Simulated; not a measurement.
Rock-salt NaBr was calculated with PBEsol (PAW).

Numerical settings: plane-wave cutoff 520 eV, 10×10×10 k mesh, Fermi–Dirac smearing 0.01 eV, scalar-relativistic PAW data made under PBE.

The direct gap at Γ against volume; x = 100 ln(V/26.031 Å³). One gap is withheld.

```csv
V (Å³/atom),x,gap (eV)
24.470,-6.18,4.253
24.990,-4.08,4.187
25.511,-2.02,4.125
26.031,0.00,4.067
26.552,1.98,4.011
27.073,3.92,3.959
27.593,5.83,?
```

**Question.** Fit a straight line to the rows shown, give the volume deformation potential and predict the withheld gap.

**Answer.** Means of the 6 rows: x̄ = -1.063, ȳ = 4.1003 eV. Σ(x − x̄)(y − ȳ) = -2.0778 and Σ(x − x̄)² = 71.422, so the slope is -0.0291 eV per unit of x, and dE_g/d ln V = -2.9 eV. At x = 5.83: 4.1003 + (-0.0291) × (5.83 − (-1.063)) = 3.900 eV. The run gives 3.909 eV, 0.009 eV above the line, as the curve bends the same way over all rows.

Measured, for comparison: band gap 7.1 eV (temperature not stated, no zero-point or thermal correction; as tabulated in Aguado et al. (1998), arXiv:cond-mat/9809176).

Spin–orbit coupling is not included.
